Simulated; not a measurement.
**AlH₃O (triplet): one geometry, many settings at distance Al1–H4 along a hydrogen transfer = 1.692 Å**

Aim: run AlH₃O (triplet) at one geometry under a spread of methods and options, and see what each costs and gives.

Program: an electronic-structure code, Gaussian basis. Level of theory: the settings change from run to run. These are calculated values, not measurements.

13 further runs of the same task are left out: 9 for a known fault of the program, 4 that didn't finish.

### 1 The geometry

The geometry derives from fragments relaxed apart (PBE0/def2-TZVP) and kept rigid, so it is no stationary point. A hydrogen atom is moved between rigid fragments.

5 atoms, charge 0, spin multiplicity 3.

Atoms are counted from 1 here; the program's logs count them from 0.

Bond lengths: Al1–H2 1.586 Å, Al1–H3 1.586 Å, Al1–H4 1.692 Å. Angles: H2–Al1–H3 120.0°, H2–Al1–H4 120.0°, H3–Al1–H4 120.0°.

Geometry (Å):

```xyz
5

Al   -1.1573    0.0000    0.0000
H    -1.9502    1.3734    0.0000
H    -1.9502   -1.3734    0.0000
H     0.5347    0.0000    0.0000
O     2.1637    0.0000    0.0000
```

### 2 NEVPT2(2,4)/6-31G*

Input file in.yaml:

```yaml
crystal:
  periodic: [false, false, false]
  atoms:
    - {symbol: Al, position_ang: [-1.157293, 0.000000, 0.000000]}
    - {symbol: H, position_ang: [-1.950217, 1.373384, 0.000000]}
    - {symbol: H, position_ang: [-1.950217, -1.373384, 0.000000]}
    - {symbol: H, position_ang: [0.534707, 0.000000, 0.000000]}
    - {symbol: O, position_ang: [2.163707, 0.000000, 0.000000]}
basis:
  gaussian: {orbitals: "6-31G*"}
magnetization: {spin_polarized: false, initial_magnetization: 2}
correlation: {method: sc_nevpt2, electrons: valence, active_space: {window: {electrons: 2, orbitals: 4}, states: [{multiplicity: 3, weights: [1, 1, 1, 1]}]}}
accuracy: high
output: {forces: true}
```

On the command line:

```
> dft run in.yaml --threads 1 --pin off --events-out ev --progress --plain --max-ram 2393MiB
```

The program printed, cut to the lines that bear on the results:

```text
Functional definition: HF
  name "HF"
  cite "Fock, Z. Phys. 61, 126 (1930) doi:10.1007/BF01340294"
  parent pbe
[...]
729 factors; integrals over basis functions are off by at most 5.6e-9 eV
[...]
mean field -8663.34059309 eV, -318.3718945731 hartree, gradient 3.2e-8 eV, S^2 2.000000; 17 other end points of the search recorded, 0 dependent functions left out
reference -8663.34059309 eV, -318.3718945731 hartree; 13, 11 occupied and 27, 29 virtual orbitals, 729 factors
state -8661.06629704 eV, -318.2883157345 hartree
state -8656.81914260 eV, -318.1322356877 hartree
state -8653.23300513 eV, -318.0004475667 hartree
state -8653.00892051 eV, -317.9922126088 hartree
state -8661.06629704 eV, -318.2883157345 hartree; corrected -8668.09859715 eV, -318.5467479969 hartree
state -8656.81914260 eV, -318.1322356877 hartree; corrected -8662.93023203 eV, -318.3568140820 hartree
state -8653.23300513 eV, -318.0004475667 hartree; corrected -8659.47214521 eV, -318.2297317353 hartree
state -8653.00892051 eV, -317.9922126088 hartree; corrected -8659.65207236 eV, -318.2363439361 hartree
[...]
Total energy: -8662.53826168 eV, -318.3424094376 hartree
Atom 0 at    -1.157293     0.000000     0.000000 Å, force    -2.298162    -0.000000    -0.000000 eV/Å
Atom 1 at    -1.950217     1.373384     0.000000 Å, force     0.365106     0.373169     0.000000 eV/Å
Atom 2 at    -1.950217    -1.373384     0.000000 Å, force     0.365106    -0.373169    -0.000000 eV/Å
Atom 3 at     0.534707     0.000000     0.000000 Å, force     3.871890     0.000000    -0.000000 eV/Å
Atom 4 at     2.163707     0.000000     0.000000 Å, force    -2.303940    -0.000000     0.000000 eV/Å
Dipole moment:     0.187095     0.000000     0.000000 e Å
```

Wall time 7 s (1 thread of Arm Neoverse V1, shared host).

From the report: 8 determinants; active occupations (of the averaged states) 0.75, 0.50, 0.50, 0.25.

### 3 MP2 on ROHF/cc-pVDZ

Changes to in.yaml since step 2:

```diff
@@ -9,6 +9,5 @@
 basis:
-  gaussian: {orbitals: "6-31G*"}
+  gaussian: {orbitals: cc-pVDZ, point_charges: [{charge: 0.50, position_ang: [5.339, 0.160, 0.024]}]}
 magnetization: {spin_polarized: false, initial_magnetization: 2}
-correlation: {method: sc_nevpt2, electrons: valence, active_space: {window: {electrons: 2, orbitals: 4}, states: [{multiplicity: 3, weights: [1, 1, 1, 1]}]}}
-accuracy: high
+correlation: {method: mp2, electrons: outside_noble_gas}
 output: {forces: true}
```

Launched as before.

The program printed, cut to the lines that bear on the results:

```text
Functional definition: HF
  name "HF"
  cite "Fock, Z. Phys. 61, 126 (1930) doi:10.1007/BF01340294"
  parent pbe
[...]
435 factors; integrals over basis functions are off by at most 1.2e-3 eV
[...]
mean field -8664.03669292 eV, -318.3974757699 hartree, gradient 1.1e-9 eV, S^2 2.000000; 10 other end points of the search recorded, 0 dependent functions left out
[...]
6 core orbitals not correlated: weight in the atoms' cores, before any rotation towards them, 1.000 or more for the frozen orbitals, at most 0.000 for the correlated occupied ones
reference -8664.03669292 eV, -318.3974757699 hartree; 7, 5 occupied and 34, 36 virtual orbitals, 435 factors
second order -5.18790944 eV of doubles, -0.12585288 eV of singles
[...]
Total energy: -8669.35045523 eV, -318.5927529330 hartree
Atom 0 at    -1.157293     0.000000     0.000000 Å, force     0.458201    -0.004016    -0.000378 eV/Å
Atom 1 at    -1.950217     1.373384     0.000000 Å, force     0.156822    -0.017489     0.000073 eV/Å
Atom 2 at    -1.950217    -1.373384     0.000000 Å, force     0.156461     0.019596     0.000118 eV/Å
Atom 3 at     0.534707     0.000000     0.000000 Å, force    -1.153462     0.000782     0.000783 eV/Å
Atom 4 at     2.163707     0.000000     0.000000 Å, force     0.441626     0.005047    -0.000397 eV/Å
Dipole moment:    -0.323194    -0.001796    -0.000239 e Å
```

It took 4.1 s on 1 thread of Arm Neoverse V1, shared host.

### 4 MP2 on UHF/cc-pVDZ

Changes to in.yaml since step 3:

```diff
@@ -9,5 +9,4 @@
 basis:
-  gaussian: {orbitals: cc-pVDZ, point_charges: [{charge: 0.50, position_ang: [5.339, 0.160, 0.024]}]}
-magnetization: {spin_polarized: false, initial_magnetization: 2}
+  gaussian: {orbitals: cc-pVDZ}
+magnetization: {spin_polarized: true, initial_magnetization: 2}
 correlation: {method: mp2, electrons: outside_noble_gas}
-output: {forces: true}
```

Same command.

The program printed, cut to the lines that bear on the results:

```text
Functional definition: HF
  name "HF"
  cite "Fock, Z. Phys. 61, 126 (1930) doi:10.1007/BF01340294"
  parent pbe
[...]
435 factors; integrals over basis functions are off by at most 1.5e-3 eV
[...]
mean field -8664.16337830 eV, -318.4021313716 hartree, gradient 1.6e-6 eV, S^2 2.017764; 16 other end points of the search recorded, 0 dependent functions left out
6 core orbitals not correlated: weight in the atoms' cores, before any rotation towards them, 1.000 or more for the frozen orbitals, at most 0.000 for the correlated occupied ones
reference -8664.16337830 eV, -318.4021313716 hartree; 7, 5 occupied and 34, 36 virtual orbitals, 435 factors
second order -5.10414338 eV of doubles, -0.00000000 eV of singles
Total energy: -8669.26752168 eV, -318.5897051812 hartree
```

It took 2.5 s on 1 thread of Arm Neoverse V1, shared host.

From the report: ⟨S²⟩ of the determinant 2.018 (pure triplet: 2.00).

### 5 MP2 on UHF/cc-pVDZ

Changes to in.yaml since step 4:

```diff
@@ -11,2 +11,3 @@
 magnetization: {spin_polarized: true, initial_magnetization: 2}
-correlation: {method: mp2, electrons: outside_noble_gas}
+correlation: {method: mp2, electrons: valence}
+accuracy: high
```

The command is unchanged.

The program printed, cut to the lines that bear on the results:

```text
Functional definition: HF
  name "HF"
  cite "Fock, Z. Phys. 61, 126 (1930) doi:10.1007/BF01340294"
  parent pbe
[...]
951 factors; integrals over basis functions are off by at most 3.6e-9 eV
[...]
mean field -8664.16345874 eV, -318.4021343278 hartree, gradient 4.6e-8 eV, S^2 2.017764; 16 other end points of the search recorded, 0 dependent functions left out
6 core orbitals not correlated: weight in the atoms' cores, before any rotation towards them, 1.000 or more for the frozen orbitals, at most 0.000 for the correlated occupied ones
reference -8664.16345874 eV, -318.4021343278 hartree; 7, 5 occupied and 34, 36 virtual orbitals, 951 factors
second order -5.10420279 eV of doubles, -0.00000000 eV of singles
Total energy: -8669.26766153 eV, -318.5897103207 hartree
```

Wall time 4.7 s (1 thread of Arm Neoverse V1, shared host).

From the report: ⟨S²⟩ of the determinant 2.018 (pure triplet: 2.00).

### 6 CCSDT(Q) on ROHF/STO-3G

Changes to in.yaml since step 5:

```diff
@@ -9,5 +9,5 @@
 basis:
-  gaussian: {orbitals: cc-pVDZ}
-magnetization: {spin_polarized: true, initial_magnetization: 2}
-correlation: {method: mp2, electrons: valence}
-accuracy: high
+  gaussian: {orbitals: STO-3G}
+magnetization: {spin_polarized: false, initial_magnetization: 2}
+correlation: {method: ccsdt_q, electrons: valence}
+scf: {lower_state_search: light}
```

The command is unchanged.

The program printed, cut to the lines that bear on the results:

```text
Functional definition: HF
  name "HF"
  cite "Fock, Z. Phys. 61, 126 (1930) doi:10.1007/BF01340294"
  parent pbe
[...]
265 factors; integrals over basis functions are off by at most 6.2e-8 eV
[...]
mean field -8557.63664693 eV, -314.4873462003 hartree, gradient 2.8e-6 eV, S^2 2.000000; 14 other end points of the search recorded, 0 dependent functions left out
[...]
determinant -8557.63664693 eV, -314.4873462003 hartree, with singles and doubles -8559.26302296 eV, -314.5471144169 hartree
determinant -8557.63098138 eV, -314.4871379952 hartree, with singles and doubles -8559.25745557 eV, -314.5469098192 hartree
determinant -8557.20312987 eV, -314.4714147422 hartree, with singles and doubles -8558.80024559 eV, -314.5301076624 hartree
determinant -8557.63664693 eV, -314.4873462003 hartree, with singles and doubles -8559.26352389 eV, -314.5471328257 hartree
determinant -8557.63098138 eV, -314.4871379952 hartree, with singles and doubles -8559.25796439 eV, -314.5469285180 hartree
determinant -8557.20312987 eV, -314.4714147422 hartree, with singles and doubles -8558.80031693 eV, -314.5301102838 hartree
6 core orbitals not correlated: weight in the atoms' cores, before any rotation towards them, 0.999 or more for the frozen orbitals, at most 0.000 for the correlated occupied ones
reference -8557.63664693 eV, -314.4873462003 hartree; 7, 5 occupied and 4, 6 virtual orbitals, 265 factors
second order -1.04994932 eV of doubles, -0.01298633 eV of singles
cycle   1  -1.41100260 eV  change   -3.5e-1 eV  update   5.4e-2
[...]
cycle  19  -1.64708673 eV  change   -1.2e-7 eV  update   1.0e-6
perturbative correction -0.00027304 eV, -0.0000100342 hartree
Total energy: -8559.28400670 eV, -314.5478855552 hartree
```

Run time: 3.9 s. Hardware: 1 thread of Arm Neoverse V1, shared host.

From the report: correlation -1.6474 eV; T1 0.012; largest double amplitude 0.07.

### 7 HF/6-31G

Changes to in.yaml since step 6:

```diff
@@ -9,5 +9,5 @@
 basis:
-  gaussian: {orbitals: STO-3G}
+  gaussian: {orbitals: 6-31G, point_charges: [{charge: -1.00, position_ang: [6.770, 0.553, -0.202]}]}
 magnetization: {spin_polarized: false, initial_magnetization: 2}
-correlation: {method: ccsdt_q, electrons: valence}
-scf: {lower_state_search: light}
+hamiltonian: {xc: hf}
+output: {orbitals: {seedname: orbitals}}
```

The command is unchanged.

The program printed, cut to the lines that bear on the results:

```text
Functional definition: HF
  name "HF"
  cite "Fock, Z. Phys. 61, 126 (1930) doi:10.1007/BF01340294"
  parent pbe
[...]
309 factors; integrals over basis functions are off by at most 2.5e-4 eV
[...]
mean field -8662.55751492 eV, -318.3431169811 hartree, gradient 1.4e-6 eV, S^2 2.000000; 4 other end points of the search recorded, 0 dependent functions left out
reference -8662.55751492 eV, -318.3431169811 hartree; 13, 11 occupied and 15, 17 virtual orbitals, 309 factors
Total energy: -8662.55751492 eV, -318.3431169811 hartree
```

Wall time 0.45 s (1 thread of Arm Neoverse V1, shared host).

### 8 CCSD(T) on UHF/cc-pVDZ

Changes to in.yaml since step 7:

```diff
@@ -9,5 +9,5 @@
 basis:
-  gaussian: {orbitals: 6-31G, point_charges: [{charge: -1.00, position_ang: [6.770, 0.553, -0.202]}]}
-magnetization: {spin_polarized: false, initial_magnetization: 2}
-hamiltonian: {xc: hf}
-output: {orbitals: {seedname: orbitals}}
+  gaussian: {orbitals: cc-pVDZ}
+magnetization: {spin_polarized: true, initial_magnetization: 2}
+correlation: {method: ccsd_t, electrons: valence}
+accuracy: high
```

The command is unchanged.

The program printed, cut to the lines that bear on the results:

```text
Functional definition: HF
  name "HF"
  cite "Fock, Z. Phys. 61, 126 (1930) doi:10.1007/BF01340294"
  parent pbe
[...]
951 factors; integrals over basis functions are off by at most 3.6e-9 eV
[...]
mean field -8664.16345874 eV, -318.4021343278 hartree, gradient 4.6e-8 eV, S^2 2.017764; 16 other end points of the search recorded, 0 dependent functions left out
determinant -8664.16345874 eV, -318.4021343278 hartree, with singles and doubles -8670.37157004 eV, -318.6302782101 hartree
determinant -8664.16008738 eV, -318.4020104327 hartree, with singles and doubles -8670.37089508 eV, -318.6302534059 hartree
determinant -8663.54233095 eV, -318.3793083025 hartree, with singles and doubles -8669.62853292 eV, -318.6029720997 hartree
determinant -8659.92355348 eV, -318.2463206834 hartree, with singles and doubles -8666.01160926 eV, -318.4700526068 hartree
determinant -8664.16345874 eV, -318.4021343278 hartree, with singles and doubles -8670.37369169 eV, -318.6303561791 hartree
determinant -8664.16008738 eV, -318.4020104327 hartree, with singles and doubles -8670.37262356 eV, -318.6303169262 hartree
6 core orbitals not correlated: weight in the atoms' cores, before any rotation towards them, 1.000 or more for the frozen orbitals, at most 0.000 for the correlated occupied ones
reference -8664.16345874 eV, -318.4021343278 hartree; 7, 5 occupied and 34, 36 virtual orbitals, 951 factors
second order -5.10420279 eV of doubles, -0.00000000 eV of singles
cycle   1  -6.21023049 eV  change    2.5e-6 eV  update   1.5e-6
[...]
cycle  12  -6.21022871 eV  change  -5.8e-10 eV  update   1.1e-9
perturbative correction -0.07607577 eV, -0.0027957330 hartree
Total energy: -8670.44976322 eV, -318.6331517565 hartree
```

It took 13 s on 1 thread of Arm Neoverse V1, shared host.

From the report: ⟨S²⟩ of the determinant 2.018 (pure triplet: 2.00); correlation -6.2863 eV; T1 0.018; largest double amplitude 0.05.

### 9 The runs in one table

Where basis and cores are those of an earlier UCCSDT(Q)/cc-pVDZ run (-8670.4745 eV), and the state is the same kind, the miss against it is given.

| level | correlated | functions | energy (eV) | from UCCSDT(Q) (meV) | time |
| --- | --- | --- | --- | --- | --- |
| NEVPT2(2,4)/6-31G* (mean of several states) | valence | 40 | -8662.5383 |  | 7 s |
| MP2 on ROHF/cc-pVDZ (beside a point charge) | outside noble gas | 47 | -8669.3505 |  | 4.1 s |
| MP2 on UHF/cc-pVDZ | outside noble gas | 47 | -8669.2675 | 1207.0 | 2.5 s |
| MP2 on UHF/cc-pVDZ | valence | 47 | -8669.2677 | 1206.9 | 4.7 s |
| CCSDT(Q) on ROHF/STO-3G | valence | 17 | -8559.2840 |  | 3.9 s |
| HF/6-31G (beside a point charge) |  | 28 | -8662.5575 |  | 0.45 s |
| CCSD(T) on UHF/cc-pVDZ | valence | 47 | -8670.4498 | 24.8 | 13 s |

### 10 Outcome

| quantity | value |
| --- | --- |
| runs | 7 |
| quickest | HF/6-31G (beside a point charge), 0.45 s |
| slowest | CCSD(T) on UHF/cc-pVDZ, 13 s |

Total energies in different bases, with other cores or another treatment of relativity can't be set against each other. CCSD(T) on UHF/cc-pVDZ took 28 times as long as HF/6-31G (beside a point charge); the jobs differ in more than the method. Among the correlated runs with a miss given, it spans +25 to +1207 meV.
